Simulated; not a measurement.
**BNH₃ (quartet): one geometry, many settings at distance B1–H4 along a hydrogen transfer = 1.467 Å**

Aim: run BNH₃ (quartet) at one geometry under a spread of methods and options, and see what each costs and gives.

The runs use an electronic-structure code, Gaussian basis; the settings change from run to run.

15 further runs of the same task are left out: 6 for a known fault of the program, 1 for a mislabelled method, 7 that didn't finish, 1 set aside as unsound or not needed.

### 1 What is computed

The geometry derives from fragments relaxed apart (PBE0/def2-TZVP) and kept rigid, so it is no stationary point. A hydrogen atom is moved between rigid fragments.

5 atoms, charge 0, spin multiplicity 4.

Atoms are counted from 1 here; the program's logs count them from 0.

Bond lengths: B1–H2 1.193 Å, B1–H3 1.193 Å, H4–N5 1.086 Å. Angles: H2–B1–H3 120.0°.

Geometry (Å):

```xyz
5
BH3N
B    -1.2943    0.0000    0.0000
H    -1.8910    1.0336    0.0000
H    -1.8910   -1.0336    0.0000
H     0.1727    0.0000    0.0000
N     1.2587    0.0000    0.0000
```

### 2 BCCD(T)/cc-pVDZ

in.yaml reads:

```yaml
crystal:
  periodic: [false, false, false]
  atoms:
    - {symbol: B, position_ang: [-1.294283, 0.000000, 0.000000]}
    - {symbol: H, position_ang: [-1.891016, 1.033571, 0.000000]}
    - {symbol: H, position_ang: [-1.891016, -1.033571, 0.000000]}
    - {symbol: H, position_ang: [0.172717, 0.000000, 0.000000]}
    - {symbol: N, position_ang: [1.258717, 0.000000, 0.000000]}
basis:
  gaussian: {orbitals: cc-pVDZ}
magnetization: {spin_polarized: true, initial_magnetization: 3}
hamiltonian: {xc: {name: B3LYP}}
correlation: {method: bccd_t, electrons: outside_noble_gas, diis_vectors: 2}
```

Launch:

```bash
$ dft run in.yaml --threads 1 --pin off --events-out ev --progress --plain --max-ram 2393MiB
```

Output:

```text
Functional definition: B3LYP
  name "B3LYP"
  cite "Stephens, Devlin, Chabalowski & Frisch, J. Phys. Chem. 98, 11623 (1994) doi:10.1021/j100096a001"
  cite "Becke, Phys. Rev. A 38, 3098 (1988) doi:10.1103/PhysRevA.38.3098"
  cite "Lee, Yang & Parr, Phys. Rev. B 37, 785 (1988) doi:10.1103/PhysRevB.37.785"
  cite "Vosko, Wilk & Nusair, Can. J. Phys. 58, 1200 (1980) doi:10.1139/p80-159"
  parameter a0 = 0.2
  parameter ax = 0.72
  parameter ac = 0.81
  exchange = (1 - a0 - ax)*slater_x + ax*b88_x + a0*exact_x
  correlation = (1 - ac)*vwn_rpa_c + ac*lyp_c
397 factors; integrals over basis functions are off by at most 1.4e-3 eV
mean field evaluation 1: about -2207.5978 eV, gradient 1.0e1 eV
mean field evaluation 2: about -2207.5956 eV, gradient 1.0e1 eV
mean field evaluation 4: about -2208.2768 eV, gradient 1.4e0 eV
mean field evaluation 8: about -2208.2887 eV, gradient 1.8e-2 eV
mean field evaluation 16: about -2208.2887 eV, gradient 4.2e-6 eV
mean field -2208.28873049 eV, -81.1531140135 hartree, gradient 4.2e-6 eV, S^2 3.757255; 2 other end points of the search recorded, 0 dependent functions left out
2 core orbitals not correlated: weight in the atoms' cores, before any rotation towards them, 1.000 or more for the frozen orbitals, at most 0.000 for the correlated occupied ones
reference -2195.50945112 eV, -80.6834841591 hartree; 7, 4 occupied and 34, 37 virtual orbitals, 397 factors
second order -5.19372202 eV of doubles, -0.17796854 eV of singles
cycle   1  -6.04628932 eV  change   -6.7e-1 eV  update   5.5e-2
cycle   2  -6.24063618 eV  change   -1.9e-1 eV  update   1.8e-2
cycle   3  -6.28833484 eV  change   -4.8e-2 eV  update   7.4e-3
cycle   4  -6.29240412 eV  change   -4.1e-3 eV  update   2.4e-3
cycle   5  -6.29192074 eV  change    4.8e-4 eV  update   1.0e-3
cycle   6  -6.29104261 eV  change    8.8e-4 eV  update   3.5e-4
cycle   7  -6.29067556 eV  change    3.7e-4 eV  update   1.6e-4
cycle   8  -6.29057894 eV  change    9.7e-5 eV  update   7.0e-5
cycle   9  -6.29053063 eV  change    4.8e-5 eV  update   3.5e-5
cycle  10  -6.29051897 eV  change    1.2e-5 eV  update   1.8e-5
cycle  11  -6.29051250 eV  change    6.5e-6 eV  update   8.6e-6
perturbative correction -0.11476406 eV, -0.0042175015 hartree
Total energy: -2201.91472769 eV, -80.9188737311 hartree
```

Run time: 1.5 s. Hardware: 1 thread of Arm Neoverse V2, shared host.

From the report: ⟨S²⟩ of the determinant 3.757 (pure quartet: 3.75); correlation -6.4053 eV; largest double amplitude 0.04.

### 3 HF/STO-3G

Changes to in.yaml since step 2:

```diff
@@ -9,5 +9,5 @@
 basis:
-  gaussian: {orbitals: cc-pVDZ}
+  gaussian: {orbitals: STO-3G}
 magnetization: {spin_polarized: true, initial_magnetization: 3}
-hamiltonian: {xc: {name: B3LYP}}
-correlation: {method: bccd_t, electrons: outside_noble_gas, diis_vectors: 2}
+hamiltonian: {xc: hf}
+output: {orbitals: {seedname: orbitals}}
```

The command is unchanged.

Output:

```text
Functional definition: HF
  name "HF"
  cite "Fock, Z. Phys. 61, 126 (1930) doi:10.1007/BF01340294"
  parent pbe
  exchange = exact_x
  correlation = 0
167 factors; integrals over basis functions are off by at most 3.8e-5 eV
mean field evaluation 1: about -2166.7326 eV, gradient 9.9e0 eV
mean field evaluation 2: about -2166.7717 eV, gradient 9.9e0 eV
mean field evaluation 4: about -2167.8893 eV, gradient 1.2e0 eV
mean field evaluation 8: about -2167.9082 eV, gradient 2.3e-2 eV
mean field -2167.90817028 eV, -79.6691557968 hartree, gradient 8.8e-5 eV, S^2 3.779646; 0 other end points of the search recorded, 0 dependent functions left out
reference -2167.90817028 eV, -79.6691557968 hartree; 9, 6 occupied and 4, 7 virtual orbitals, 167 factors
Total energy: -2167.90817028 eV, -79.6691557968 hartree
```

It took 0.06 s on 1 thread of Arm Neoverse V2, shared host.

From the report: ⟨S²⟩ of the determinant 3.780 (pure quartet: 3.75).

### 4 MRCISD+Q(7,8)/STO-3G

Changes to in.yaml since step 3:

```diff
@@ -10,4 +10,4 @@
   gaussian: {orbitals: STO-3G}
-magnetization: {spin_polarized: true, initial_magnetization: 3}
-hamiltonian: {xc: hf}
-output: {orbitals: {seedname: orbitals}}
+magnetization: {spin_polarized: false, initial_magnetization: 3}
+correlation: {method: fic_mrcisd_q, electrons: outside_noble_gas, active_space: {window: {electrons: 7, orbitals: 8}, states: [{multiplicity: 4, weights: [1, 1]}], root: 1}}
+scf: {lower_state_search: off}
```

The command is unchanged.

Output:

```text
Functional definition: HF
  name "HF"
  cite "Fock, Z. Phys. 61, 126 (1930) doi:10.1007/BF01340294"
  parent pbe
  exchange = exact_x
  correlation = 0
these checks for a lower state are left out or cut short: stability, starts, cluster_reference, orbital_swaps, neighbouring_geometries, increment
201 factors; integrals over basis functions are off by at most 2.4e-8 eV
mean field evaluation 1: about -2166.5998 eV, gradient 1.1e1 eV
mean field evaluation 2: about -2166.6385 eV, gradient 1.1e1 eV
mean field evaluation 4: about -2167.5583 eV, gradient 8.6e-1 eV
mean field evaluation 8: about -2167.5661 eV, gradient 2.0e-3 eV
mean field -2167.56606002 eV, -79.6565834767 hartree, gradient 9.6e-6 eV, S^2 3.750000; 0 other end points of the search recorded, 0 dependent functions left out
reference -2167.56606002 eV, -79.6565834767 hartree; 9, 6 occupied and 4, 7 virtual orbitals, 201 factors
state -2168.39858417 eV, -79.6871781748 hartree
state -2166.70873903 eV, -79.6250775116 hartree
contracted CI cycle   1: correlation 0.00000000 eV, 0.0000000000 hartree, residual 6.48e0 eV
contracted CI cycle   2: correlation -1.09646830 eV, -0.0402944667 hartree, residual 1.38e0 eV
contracted CI cycle   3: correlation -1.17899563 eV, -0.0433272901 hartree, residual 6.44e-1 eV
contracted CI cycle   4: correlation -1.19148926 eV, -0.0437864227 hartree, residual 2.11e-1 eV
contracted CI cycle   5: correlation -1.19250981 eV, -0.0438239271 hartree, residual 4.88e-2 eV
contracted CI cycle   6: correlation -1.19256506 eV, -0.0438259577 hartree, residual 1.22e-2 eV
contracted CI cycle   7: correlation -1.19256831 eV, -0.0438260770 hartree, residual 2.95e-3 eV
contracted CI cycle   8: correlation -1.19256851 eV, -0.0438260844 hartree, residual 8.12e-4 eV
state -2168.39858417 eV, -79.6871781748 hartree; corrected -2169.66084045 eV, -79.7335652376 hartree
contracted CI cycle   1: correlation 0.00000000 eV, 0.0000000000 hartree, residual 6.59e0 eV
contracted CI cycle   2: correlation -0.97962575 eV, -0.0360005822 hartree, residual 1.73e0 eV
contracted CI cycle   3: correlation -1.05821163 eV, -0.0388885601 hartree, residual 6.48e-1 eV
contracted CI cycle   4: correlation -1.07033985 eV, -0.0393342639 hartree, residual 2.40e-1 eV
contracted CI cycle   5: correlation -1.07186410 eV, -0.0393902791 hartree, residual 7.74e-2 eV
contracted CI cycle   6: correlation -1.07201286 eV, -0.0393957461 hartree, residual 2.63e-2 eV
contracted CI cycle   7: correlation -1.07203172 eV, -0.0393964392 hartree, residual 8.76e-3 eV
contracted CI cycle   8: correlation -1.07203450 eV, -0.0393965412 hartree, residual 4.85e-3 eV
contracted CI cycle   9: correlation -1.07203529 eV, -0.0393965703 hartree, residual 1.79e-3 eV
contracted CI cycle  10: correlation -1.07203539 eV, -0.0393965740 hartree, residual 7.53e-4 eV
state -2166.70873903 eV, -79.6250775116 hartree; corrected -2167.81765592 eV, -79.6658294554 hartree
Total energy: -2167.81765592 eV, -79.6658294554 hartree
Checks for a lower state left out: stability, starts, cluster_reference, orbital_swaps, neighbouring_geometries, increment
```

It took 2.1 s on 1 thread of Arm Neoverse V2, shared host.

From the report: 402 determinants; active occupations (of the averaged states) 1.97, 1.97, 1.00, 1.00, 0.51, 0.51, 0.02, 0.02.

### 5 BCCD(T) on ROHF/cc-pVDZ

Changes to in.yaml since step 4:

```diff
@@ -9,5 +9,4 @@
 basis:
-  gaussian: {orbitals: STO-3G}
+  gaussian: {orbitals: cc-pVDZ}
 magnetization: {spin_polarized: false, initial_magnetization: 3}
-correlation: {method: fic_mrcisd_q, electrons: outside_noble_gas, active_space: {window: {electrons: 7, orbitals: 8}, states: [{multiplicity: 4, weights: [1, 1]}], root: 1}}
-scf: {lower_state_search: off}
+correlation: {method: bccd_t, electrons: all}
```

Launched as before.

Output:

```text
Functional definition: HF
  name "HF"
  cite "Fock, Z. Phys. 61, 126 (1930) doi:10.1007/BF01340294"
  parent pbe
  exchange = exact_x
  correlation = 0
397 factors; integrals over basis functions are off by at most 1.4e-3 eV
mean field evaluation 1: about -2194.3681 eV, gradient 1.1e1 eV
mean field evaluation 2: about -2194.3683 eV, gradient 1.1e1 eV
mean field evaluation 4: about -2195.4044 eV, gradient 1.8e0 eV
mean field evaluation 8: about -2195.4410 eV, gradient 2.8e-4 eV
mean field evaluation 16: about -2195.4407 eV, gradient 1.1e-1 eV
mean field evaluation 32: about -2193.9312 eV, gradient 2.5e-1 eV
mean field evaluation 64: about -2193.8966 eV, gradient 2.0e0 eV
mean field evaluation 96: about -2191.0933 eV, gradient 3.5e-1 eV
mean field -2195.44098597 eV, -80.6809681111 hartree, gradient 5.5e-7 eV, S^2 3.750000; 2 other end points of the search recorded, 0 dependent functions left out
mean field evaluation 128: about -2195.7947 eV, gradient 7.2e-1 eV
determinant -2195.44098597 eV, -80.6809681111 hartree, with singles and doubles -2201.91855838 eV, -80.9190145066 hartree
determinant -2193.93165751 eV, -80.6255013131 hartree, with singles and doubles -2200.60198693 eV, -80.8706313979 hartree
reference -2195.44098597 eV, -80.6809681111 hartree; 9, 6 occupied and 34, 37 virtual orbitals, 397 factors
second order -5.23307887 eV of doubles, -0.20813868 eV of singles
cycle   1  -6.48086081 eV  change   -3.3e-3 eV  update   5.7e-3
cycle   2  -6.47843459 eV  change    2.4e-3 eV  update   1.9e-3
cycle   3  -6.47690981 eV  change    1.5e-3 eV  update   1.0e-3
cycle   4  -6.47660254 eV  change    3.1e-4 eV  update   3.7e-4
cycle   5  -6.47665473 eV  change   -5.2e-5 eV  update   1.8e-4
cycle   6  -6.47667858 eV  change   -2.4e-5 eV  update   6.8e-5
cycle   7  -6.47668875 eV  change   -1.0e-5 eV  update   2.2e-5
cycle   8  -6.47669459 eV  change   -5.8e-6 eV  update   5.8e-6
perturbative correction -0.11633230 eV, -0.0042751332 hartree
Total energy: -2202.03401286 eV, -80.9232573805 hartree
```

Wall time 1.8 s (1 thread of Arm Neoverse V2, shared host).

From the report: correlation -6.5930 eV; largest double amplitude 0.04.

### 6 HF/6-31G*

Changes to in.yaml since step 5:

```diff
@@ -9,4 +9,5 @@
 basis:
-  gaussian: {orbitals: cc-pVDZ}
-magnetization: {spin_polarized: false, initial_magnetization: 3}
-correlation: {method: bccd_t, electrons: all}
+  gaussian: {orbitals: "6-31G*", fitting: {mean_field: def2-universal-jkfit}}
+magnetization: {spin_polarized: true, initial_magnetization: 3}
+hamiltonian: {xc: hf}
+output: {orbitals: {seedname: orbitals}}
```

Launched as before.

Output:

```text
Functional definition: HF
  name "HF"
  cite "Fock, Z. Phys. 61, 126 (1930) doi:10.1007/BF01340294"
  parent pbe
  exchange = exact_x
  correlation = 0
206 factors; integrals over basis functions are off by at most 4.9e-2 eV
mean field evaluation 1: about -2194.4432 eV, gradient 1.1e1 eV
mean field evaluation 2: about -2195.3672 eV, gradient 3.6e0 eV
mean field evaluation 4: about -2195.5323 eV, gradient 4.4e-1 eV
mean field evaluation 8: about -2195.5352 eV, gradient 2.1e-5 eV
mean field -2195.53520918 eV, -80.6844307500 hartree, gradient 2.1e-5 eV, S^2 3.780095; 0 other end points of the search recorded, 0 dependent functions left out
reference -2195.53520918 eV, -80.6844307500 hartree; 9, 6 occupied and 27, 30 virtual orbitals, 206 factors
Total energy: -2195.53520918 eV, -80.6844307500 hartree
```

Run time: 0.09 s. Hardware: 1 thread of Arm Neoverse V2, shared host.

From the report: ⟨S²⟩ of the determinant 3.780 (pure quartet: 3.75).

### 7 MP2 on UHF/cc-pVDZ

Changes to in.yaml since step 6:

```diff
@@ -9,5 +9,5 @@
 basis:
-  gaussian: {orbitals: "6-31G*", fitting: {mean_field: def2-universal-jkfit}}
+  gaussian: {orbitals: cc-pVDZ}
 magnetization: {spin_polarized: true, initial_magnetization: 3}
-hamiltonian: {xc: hf}
-output: {orbitals: {seedname: orbitals}}
+correlation: {method: mp2, electrons: outside_noble_gas}
+output: {forces: true}
```

Launched as before.

Output:

```text
Functional definition: HF
  name "HF"
  cite "Fock, Z. Phys. 61, 126 (1930) doi:10.1007/BF01340294"
  parent pbe
  exchange = exact_x
  correlation = 0
397 factors; integrals over basis functions are off by at most 1.4e-3 eV
mean field evaluation 1: about -2194.7343 eV, gradient 1.0e1 eV
mean field evaluation 2: about -2194.7346 eV, gradient 1.0e1 eV
mean field evaluation 4: about -2195.7881 eV, gradient 1.0e0 eV
mean field evaluation 8: about -2195.8046 eV, gradient 4.2e-4 eV
mean field evaluation 16: about -2195.6392 eV, gradient 2.5e0 eV
mean field -2195.80458798 eV, -80.6943302383 hartree, gradient 3.0e-6 eV, S^2 3.779348; 2 other end points of the search recorded, 0 dependent functions left out
2 core orbitals not correlated: weight in the atoms' cores, before any rotation towards them, 1.000 or more for the frozen orbitals, at most 0.000 for the correlated occupied ones
reference -2195.80458798 eV, -80.6943302383 hartree; 7, 4 occupied and 34, 37 virtual orbitals, 397 factors
second order -4.92961171 eV of doubles, -0.00000000 eV of singles
the calculation of the forces begins
Total energy: -2200.73419969 eV, -80.8754901274 hartree
Atom 0 at    -1.294283     0.000000     0.000000 Å, force    -1.383779     0.000000     0.000000 eV/Å
Atom 1 at    -1.891016     1.033571     0.000000 Å, force     0.018955     0.351155    -0.000000 eV/Å
Atom 2 at    -1.891016    -1.033571     0.000000 Å, force     0.018955    -0.351155     0.000000 eV/Å
Atom 3 at     0.172717     0.000000     0.000000 Å, force    -1.865539    -0.000000    -0.000000 eV/Å
Atom 4 at     1.258717     0.000000     0.000000 Å, force     3.211408     0.000000     0.000000 eV/Å
Dipole moment:    -0.264284    -0.000000     0.000000 e Å
```

Run time: 0.33 s. Hardware: 1 thread of Arm Neoverse V2, shared host.

From the report: ⟨S²⟩ of the determinant 3.779 (pure quartet: 3.75).

### 8 CCSD on ROHF/cc-pVDZ

Changes to in.yaml since step 7:

```diff
@@ -10,4 +10,4 @@
   gaussian: {orbitals: cc-pVDZ}
-magnetization: {spin_polarized: true, initial_magnetization: 3}
-correlation: {method: mp2, electrons: outside_noble_gas}
+magnetization: {spin_polarized: false, initial_magnetization: 3}
+correlation: {method: ccsd, electrons: all, diis_vectors: 2}
 output: {forces: true}
```

Launched as before.

Output:

```text
Functional definition: HF
  name "HF"
  cite "Fock, Z. Phys. 61, 126 (1930) doi:10.1007/BF01340294"
  parent pbe
  exchange = exact_x
  correlation = 0
397 factors; integrals over basis functions are off by at most 1.4e-3 eV
mean field evaluation 1: about -2194.3681 eV, gradient 1.1e1 eV
mean field evaluation 2: about -2194.3683 eV, gradient 1.1e1 eV
mean field evaluation 4: about -2195.4044 eV, gradient 1.8e0 eV
mean field evaluation 8: about -2195.4410 eV, gradient 2.8e-4 eV
mean field evaluation 16: about -2195.4407 eV, gradient 1.1e-1 eV
mean field evaluation 32: about -2193.9312 eV, gradient 2.5e-1 eV
mean field evaluation 64: about -2193.8966 eV, gradient 2.0e0 eV
mean field evaluation 96: about -2191.0933 eV, gradient 3.5e-1 eV
mean field -2195.44098597 eV, -80.6809681111 hartree, gradient 5.5e-7 eV, S^2 3.750000; 2 other end points of the search recorded, 0 dependent functions left out
mean field evaluation 128: about -2195.7947 eV, gradient 7.2e-1 eV
determinant -2195.44098597 eV, -80.6809681111 hartree, with singles and doubles -2201.91855838 eV, -80.9190145066 hartree
determinant -2193.93165751 eV, -80.6255013131 hartree, with singles and doubles -2200.60198693 eV, -80.8706313979 hartree
reference -2195.44098597 eV, -80.6809681111 hartree; 9, 6 occupied and 34, 37 virtual orbitals, 397 factors
second order -5.23307887 eV of doubles, -0.20813868 eV of singles
cycle   1  -6.47758165 eV  change   -9.2e-6 eV  update   4.3e-4
cycle   2  -6.47761501 eV  change   -3.3e-5 eV  update   2.5e-4
cycle   3  -6.47758029 eV  change    3.5e-5 eV  update   1.3e-4
cycle   4  -6.47758052 eV  change   -2.3e-7 eV  update   3.7e-5
cycle   5  -6.47761100 eV  change   -3.0e-5 eV  update   1.7e-5
cycle   6  -6.47762479 eV  change   -1.4e-5 eV  update   7.4e-6
cycle   7  -6.47762989 eV  change   -5.1e-6 eV  update   3.6e-6
cycle   8  -6.47763221 eV  change   -2.3e-6 eV  update   2.3e-6
cycle   9  -6.47763218 eV  change    3.7e-8 eV  update   1.2e-6
cycle  10  -6.47763139 eV  change    7.8e-7 eV  update   6.1e-7
the calculation of the forces begins
Total energy: -2201.91861736 eV, -80.9190166741 hartree
Atom 0 at    -1.294283     0.000000     0.000000 Å, force    -1.288711    -0.000000    -0.000000 eV/Å
Atom 1 at    -1.891016     1.033571     0.000000 Å, force    -0.033196     0.416155     0.000000 eV/Å
Atom 2 at    -1.891016    -1.033571     0.000000 Å, force    -0.033196    -0.416155     0.000000 eV/Å
Atom 3 at     0.172717     0.000000     0.000000 Å, force    -2.058591    -0.000000     0.000000 eV/Å
Atom 4 at     1.258717     0.000000     0.000000 Å, force     3.413694     0.000000    -0.000000 eV/Å
Dipole moment:    -0.244813    -0.000000     0.000000 e Å
```

Wall time 3.2 s (1 thread of Arm Neoverse V2, shared host).

From the report: correlation -6.4776 eV; T1 0.018; largest double amplitude 0.04.

### 9 All runs side by side

Where basis and cores are those of an earlier UCCSDT(Q)/cc-pVDZ run (-2201.9722 eV), and the state is the same kind, the miss against it is given.

```
                                              level         correlated  functions  energy (eV)  from UCCSDT(Q) (meV)    time
                BCCD(T)/cc-pVDZ (on B3LYP orbitals)  outside noble gas         43   -2201.9147                  57.5   1.5 s
                                          HF/STO-3G                            13   -2167.9082                        0.06 s
MRCISD+Q(7,8)/STO-3G (excited root 1 of an average)  outside noble gas         13   -2167.8177                         2.1 s
                            BCCD(T) on ROHF/cc-pVDZ                all         43   -2202.0340                         1.8 s
                                          HF/6-31G*                            36   -2195.5352                        0.09 s
                                 MP2 on UHF/cc-pVDZ  outside noble gas         43   -2200.7342                1238.0  0.33 s
                               CCSD on ROHF/cc-pVDZ                all         43   -2201.9186                         3.2 s
```

### 10 Summary of results

```
quantity                        value
    runs                            7
quickest            HF/STO-3G, 0.06 s
 slowest  CCSD on ROHF/cc-pVDZ, 3.2 s
```

Total energies in different bases, with other cores or another treatment of relativity can't be set against each other. CCSD on ROHF/cc-pVDZ took 53 times as long as HF/STO-3G; the jobs differ in more than the method. Among the correlated runs with a miss given, it spans +58 to +1238 meV. Cores frozen from Kohn-Sham orbitals shift the total energy.
